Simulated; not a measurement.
# Defect calculation, host SiC

These are results of an electronic-structure code, DFT PBE, scalar-relativistic, plane waves, PAW, not measurements. (420 eV cutoff, 2×2×2 k-mesh, Gaussian smearing of 0.01 eV, collinear spin in charge 0 alone)

Host crystal, relaxed:

```
CELL_PARAMETERS angstrom
3.09412 0.00000 0.00000
-1.54706 2.67959 0.00000
0.00000 0.00000 10.12934
ATOMIC_POSITIONS crystal
Si 0.66667 0.33333 0.93784
Si 0.33333 0.66667 0.43784
Si 0.00000 0.00000 0.68790
Si 0.00000 0.00000 0.18790
C 0.66667 0.33333 0.74981
C 0.33333 0.66667 0.24981
C 0.00000 0.00000 0.50045
C 0.00000 0.00000 0.00045
```

Supercell of 32 atoms, rows in host cell vectors: 0 -2 0; -2 0 0; 0 0 -1. Atoms relax at the host's cell from a start displaced at random by 0.06 Å near the defect, so other minima may exist. The cell is small, so energies carry finite-size errors of tenths of an eV. The host's Kohn–Sham gap is 2.22 eV. Atoms are taken from and returned to the elements' standard states. Charged cells are corrected for image charges with the computed static dielectric tensor (mean 10.6) and aligned with the host's potential at far atoms (alignment terms reach 0.02 eV). No band-filling term is added, and the Fermi level counts from the host's valence band top.

Starting moments were lost in some runs.

The defect is a foreign atom on a C site at (0.667, 0.333, 0.750) of the host cell.

| charge | E_f at the valence band top (eV) | over the neutral state (eV) | moment (μB) | largest move (Å) | atoms near the site |
| --- | --- | --- | --- | --- | --- |
| 0 | 1.87 | 0.00 | 0.00 | 0.06 | 1 Si at 1.94 Å, 3 Si at 1.95 Å |
| -1 | 2.83 | 0.96 | 0.00 | 0.03 | 3 Si at 1.89 Å, 1 Si at 1.93 Å |

Among the charges computed the stable one is 0 at the valence band top, changing to -1 at 0.96 eV. In charge 0 the cell has partly filled bands: a level of the defect may be part filled, the carrier may sit in the host's bands, or levels may cross between the k points, so transitions that involve it are doubtful. Other sites of the defect weren't tried.

(1) Which element is it? Judge by the nearest distance in charge 0 and covalent radii.
A. B
B. Ta
C. O
D. Cr
E. Y

Answers

(1) A. The nearest neighbour is Si at 1.94 Å, and the summed covalent radii with Si are 1.95 Å for B, 2.50 Å for Cr, 1.77 Å for O, 2.81 Å for Ta, 3.01 Å for Y, so B fits best. Bonds can miss such sums by a tenth of an ångström or more.

Cost: 3 runs of about 9.4 core-minutes in all, on AMD EPYC (Zen 3) (shared hosts).